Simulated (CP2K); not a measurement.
# HNC (hydrogen isocyanide): PM3

Aim: the vertical electron affinity of HNC (hydrogen isocyanide) at PM3, from 2 runs. 

The calculation is run with CP2K 2026.2.

**What was measured.**

NIST CCCBDB quotes, for the gas: dipole moment 3.05 D.

How close the calculation comes is told below.

### 1 The molecule

HNC has 3 atoms, charge 0, and is taken as a singlet. SMILES: `[C-]#[NH+]`. The coordinates come from a PBE0-D4/def2-TZVP relaxation.

Bond lengths: C1–N2 1.163 Å, N2–H3 0.997 Å. Angles: C1–N2–H3 180.0°.

### 2 The energy at PM3

The input, qs.inp:

```
&GLOBAL
   PROJECT_NAME qs
   RUN_TYPE ENERGY
   PRINT_LEVEL MEDIUM
&END GLOBAL
&FORCE_EVAL
   METHOD QS
   &DFT
      &QS
         METHOD PM3
         EPS_DEFAULT 1.0E-10
         &SE
            &COULOMB
               CUTOFF [angstrom] 50
               RC_RANGE [angstrom] 0
            &END COULOMB
            &EXCHANGE
               CUTOFF [angstrom] 50
               RC_RANGE [angstrom] 0
            &END EXCHANGE
         &END SE
      &END QS
      &POISSON
         PERIODIC NONE
         POISSON_SOLVER ANALYTIC
      &END POISSON
      &SCF
         SCF_GUESS ATOMIC
         EPS_SCF 1.0E-07
         MAX_SCF 50
         &OT
            MINIMIZER CG
            PRECONDITIONER FULL_ALL
         &END OT
         &OUTER_SCF
            EPS_SCF 1.0E-07
            MAX_SCF 5
         &END OUTER_SCF
      &END SCF
      &PRINT
         &MOMENTS
            PERIODIC F
            REFERENCE COM
            MAX_MOMENT 1
         &END MOMENTS
         &MO_CUBES
            NLUMO 1
            NHOMO -1
            WRITE_CUBE F
         &END MO_CUBES
         &HIRSHFELD OFF
         &END HIRSHFELD
      &END PRINT
   &END DFT
   &SUBSYS
      &CELL
         ABC 13.2 13.7 12.5
         PERIODIC NONE
      &END CELL
      &COORD
         C     -0.623470     0.883520    -0.241540
         N      0.031410    -0.044070     0.012200
         H      0.592060    -0.839450     0.229340
      &END COORD
      &TOPOLOGY
         &CENTER_COORDINATES
         &END CENTER_COORDINATES
      &END TOPOLOGY
   &END SUBSYS
&END FORCE_EVAL
```

Command:

```sh
$ OMP_NUM_THREADS=1 cp2k.psmp -i qs.inp > qs.out 2>&1
```

Standard output, shortened:

```text
CP2K| version string:                                       CP2K version 2026.2
[...]
 GLOBAL| Method name                                                        CP2K
[...]
 GLOBAL| Run type                                                         ENERGY
[...]
                             - Atoms:                                          3
[...]
                             - Spherical basis functions:                      9
[...]
 Number of electrons:                                                         10
[...]
     1 OT CG       0.15E+00    0.0     0.54512183        -9.1532029032 -9.15E+00
[...]
    33 OT CG       0.60E-01    0.0     0.00000008       -10.8047139715 -2.49E-14
  *** SCF run converged in    33 steps ***
  Core-core repulsion energy [eV]:                            261.02638249401878
  Core Hamiltonian energy [eV]:                              -464.88570869078086
  Two-electron integral energy [eV]:                         -180.30378628142518
  Electronic energy [eV]:                                    -555.03760183149336
  Total energy [eV]:                                         -294.01121933747464
  Atomic reference energy [eV]:                               296.48700445722471
  Heat of formation [kcal/mol]:                                57.09296569896611
[...]
 SE_DIPOLE| Moment [Debye]         -1.88450893       2.67140565      -0.73002084
 SE_DIPOLE| Derivative [a.u.]       0.00000000       0.00000000       0.00000000
 *** WARNING in qs_scf_post_se.F:140 :: Printing of MO cube files not ***
 *** implemented for Semi-Empirical method.                           ***
 ENERGY| Total FORCE_EVAL ( QS ) energy [hartree]            -10.804713971451905
[...]
```

Run time: 0.42 s. Hardware: 1 thread of Arm Neoverse V2, shared host.

### 3 The doublet anion at the same level

The input, job.inp:

```
&GLOBAL
   PROJECT job
   RUN_TYPE ENERGY
   PRINT_LEVEL MEDIUM
&END GLOBAL
&FORCE_EVAL
   METHOD QUICKSTEP
   &DFT
      CHARGE -1
      MULTIPLICITY 2
      UKS T
      &QS
         METHOD PM3
         EPS_DEFAULT 1.0E-10
         &SE
            &COULOMB
               CUTOFF [angstrom] 50
               RC_RANGE [angstrom] 0
            &END COULOMB
            &EXCHANGE
               CUTOFF [angstrom] 50
               RC_RANGE [angstrom] 0
            &END EXCHANGE
         &END SE
      &END QS
      &POISSON
         PERIODIC NONE
         POISSON_SOLVER ANALYTIC
      &END POISSON
      &SCF
         SCF_GUESS ATOMIC
         EPS_SCF 1.0E-07
         MAX_SCF 50
         &OT
            MINIMIZER CG
            PRECONDITIONER FULL_ALL
         &END OT
         &OUTER_SCF
            EPS_SCF 1.0E-07
            MAX_SCF 5
         &END OUTER_SCF
      &END SCF
      &PRINT
         &MOMENTS
            PERIODIC F
            REFERENCE COM
            MAX_MOMENT 1
         &END MOMENTS
         &MO_CUBES
            NLUMO 1
            NHOMO -1
            WRITE_CUBE F
         &END MO_CUBES
         &HIRSHFELD OFF
         &END HIRSHFELD
      &END PRINT
   &END DFT
   &SUBSYS
      &CELL
         ABC 13.2 13.7 12.5
         PERIODIC NONE
      &END CELL
      &COORD
         C     -0.623470     0.883520    -0.241540
         N      0.031410    -0.044070     0.012200
         H      0.592060    -0.839450     0.229340
      &END COORD
      &TOPOLOGY
         &CENTER_COORDINATES
         &END CENTER_COORDINATES
      &END TOPOLOGY
   &END SUBSYS
&END FORCE_EVAL
```

Command:

```sh
$ OMP_NUM_THREADS=1 cp2k.psmp -i job.inp > job.out 2>&1
```

Standard output, shortened:

```text
CP2K| version string:                                       CP2K version 2026.2
[...]
 GLOBAL| Method name                                                        CP2K
[...]
 GLOBAL| Run type                                                         ENERGY
[...]
                             - Atoms:                                          3
[...]
                             - Spherical basis functions:                      9
[...]
 Number of electrons:                                                          6
[...]
     1 OT CG       0.15E+00    0.0     0.25196257        -9.3281979068 -9.33E+00
[...]
    24 OT CG       0.13E+01    0.0     0.00000005       -10.7609582057 -2.76E-12
  *** SCF run converged in    24 steps ***
  Core-core repulsion energy [eV]:                            261.02638249401878
  Core Hamiltonian energy [eV]:                              -486.05081693665227
  Two-electron integral energy [eV]:                         -135.59225991483919
  Electronic energy [eV]:                                    -553.84694689407183
  Total energy [eV]:                                         -292.82056440005300
  Atomic reference energy [eV]:                               296.48700445722471
  Heat of formation [kcal/mol]:                                84.55012301008934
[...]
 SE_DIPOLE| Moment [Debye]         -0.43378212       0.61556300      -0.16799254
 SE_DIPOLE| Derivative [a.u.]       0.00000000       0.00000000       0.00000000
 *** WARNING in qs_scf_post_se.F:140 :: Printing of MO cube files not ***
 *** implemented for Semi-Empirical method.                           ***
 ENERGY| Total FORCE_EVAL ( QS ) energy [hartree]            -10.760958205714370
[...]
```

It took 1.2 s on 1 thread of Arm Neoverse V2, shared host.

### 4 Outcome

At PM3:

```
                                         quantity          value
                        singlet HNC: total energy   -10.80471 Eh
                       singlet HNC: dipole moment         3.35 D
                   singlet HNC: heat of formation  57.1 kcal/mol
                      doublet anion: total energy   -10.76096 Eh
                 doublet anion: heat of formation  84.6 kcal/mol
vertical electron affinity (to the doublet anion)      -1.191 eV
```

**Reading.** The anion lies 1.19 eV (27 kcal/mol) above the neutral: the electron isn't bound at this level. The measured dipole moment is 3.05 D (NIST CCCBDB); the computed value is 0.30 D (10 %) too high.
